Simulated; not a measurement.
**Ladder of methods for the band gap of chalcopyrite CuGaS2**

Reference value: 2.5 eV (measured, temperature not stated, not corrected to a static lattice, direct or pseudo-direct at Γ; as tabulated in Ghosh et al. (2024), arXiv:2401.16805).

```json
[
 {"level (code)": "LDA+SOC", "value (eV)": "0.61 (direct)", "cell (Å³/atom)": "18.75"},
 {"level (code)": "BLYP", "value (eV)": "0.72 (direct)", "cell (Å³/atom)": "18.75"},
 {"level (code)": "PBEsol-D3(BJ)", "value (eV)": "…", "cell (Å³/atom)": "17.76"},
 {"level (code)": "rVV10", "value (eV)": "…", "cell (Å³/atom)": "19.41"},
 {"level (code)": "r²SCAN-D4", "value (eV)": "1.32 (direct)", "cell (Å³/atom)": "18.35"},
 {"level (code)": "r²SCAN+rVV10", "value (eV)": "1.28 (direct)", "cell (Å³/atom)": "18.38"},
 {"level (code)": "HSE06", "value (eV)": "2.15 (direct)", "cell (Å³/atom)": "18.95"}
]
```

### Question
Some entries are withheld; supply them.

### Answer

- PBEsol-D3(BJ), value (eV): 0.95 (direct)
- rVV10, value (eV): 0.46 (direct)

Differences against the reference: LDA+SOC -1.89 eV, BLYP -1.78 eV, PBEsol-D3(BJ) -1.55 eV, rVV10 -2.04 eV, r²SCAN-D4 -1.18 eV, r²SCAN+rVV10 -1.22 eV, HSE06 -0.35 eV.

Closest of these to the reference: HSE06 (-0.35 eV). rVV10 (-2.04 eV) lies farthest from it. No level tried lands within 0.3 eV. All 7 levels lie below the reference.

Semilocal Kohn–Sham gaps run low as a rule, and all computed values are for a static lattice, while measured ones hold electron–phonon shifts unless said otherwise. Spin–orbit coupling is included only where a level's name says +SOC; with heavier elements it mostly lowers gaps and can invert bands.  Values are at the level's own equilibrium cell; LDA+SOC at the measured cell (atoms relaxed with PBEsol); BLYP at the measured cell (atoms relaxed with PBEsol). Cutoffs and k meshes differ between the levels. The program's density-functional and Hartree–Fock values are scalar-relativistic unless marked +SOC, with PAW data made under PBE.

Differences are worked out from the printed values.
